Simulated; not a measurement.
With DFT-PBE with PAW potentials, BN in the zinc blende structure (F-43m) relaxes to a = 3.625 Å. N has 4 nearest neighbours from 1.57 Å (tetrahedral); B has 4 nearest neighbours from 1.57 Å (tetrahedral). Its formation energy from the elements is -1.17 eV/atom, with no fitted shifts.

It is gapped at this level: 4.46 eV (indirect). The valence maximum lies at Γ and the conduction minimum at X (3 equivalent valleys). HSE06 on the same cell gives 5.78 eV. Electrons at the band edge weigh 0.30, 0.30, 0.91 mₑ (principal values).

An equation-of-state fit gives a bulk modulus of 371 GPa. The relaxed-ion elastic constants in GPa are C11 = 778, C12 = 168, C44 = 441. The elastic constants imply a Debye temperature near 1890 K. Perturbation theory gives ε∞ = 4.61. Letting the ions move raises it to ε0 = 6.97. Born charges are N -1.91, B +1.91 e. The phonon dispersion is stable (no imaginary branch). Without the LO–TO term the highest mode at Γ lies at 1026 cm⁻¹. Bader charges are N -2.16, B +2.16 e.

Measured, for comparison: gap (eV) 6.20 [room temperature; 300 K; as given in arXiv:1206.3780] against 4.46; HSE06 5.78; a (Å) 3.593 [static lattice; 0 K; as given in Tamar Goldzak, Xiao Wang, Hong-Zhou Ye et al., The Journal of Chemical Physics (2022), arXiv:2208.04865] against 3.625; B₀ (GPa) 410 [static lattice; 0 K; as given in Daniel Mejia-Rodriguez, S. B. Trickey, Physical review. B. (2018), arXiv:1807.09216] against 371. The calculation is for a static lattice.

The cell was relaxed with PBE under the symmetry of its start. The references are the lowest solids computed at this level, not always the standard phases (solids in place of the gases).

Potentials: the later of the program's two PAW sets.
